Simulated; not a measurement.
Ta (bcc (W type)): measured values beside static-lattice DFT from the program (plane waves, PAW), each functional on its own relaxed cell.

Basis and source of the measured values:
- a, V: static lattice; 0 K; static lattice: zero-point anharmonic expansion removed; as given in Daniel Mejia-Rodriguez, S. B. Trickey, Physical review. B. (2018), arXiv:1807.09216
- B₀: static lattice; 0 K; corrected for temperature and zero-point phonon effects; as given in H. Levämäki, M. P. J. Punkkinen, K. Kokko et al., Physical Review B (2014), arXiv:1402.3671
- C11, C12, C44: 0 K or low temperature; 0 K; extrapolated to 0 K; zero-point effects included; as given in Rui Wang, Xiaoxiao Ma, Linfeng Zhang et al., Physical Review Materials (2022), arXiv:2209.12322

| quantity | measured | LDA |
|---|---|---|
| a (Å) | 3.299 | 3.253 |
| V (Å³/atom) | 17.95 | 17.21 |
| B₀ (GPa) | 198 | 219 |
| C11 (GPa) | 266 | 303 |
| C12 (GPa) | 158 | 176 |
| C44 (GPa) | 87.4 | 70.5 |

Errors where the measurement is reduced to the static lattice: a: LDA -1.4 %; V: LDA -4.1 %; B₀: LDA 10.9 %.

Where the basis is not the static lattice, differences also hold thermal and zero-point effects, which the calculations leave out.

The cell was relaxed under the symmetry of its start. Rows with no word on spin ran without spin polarisation. Scalar-relativistic: spin–orbit coupling is off unless named, which matters more the heavier the elements.

Potentials: the earlier of the program's two PAW sets. The files were generated under PBE; for other functionals the program regenerates the frozen cores, and for LDA and PBEsol the local potential too.

The program is a plane-wave DFT code.
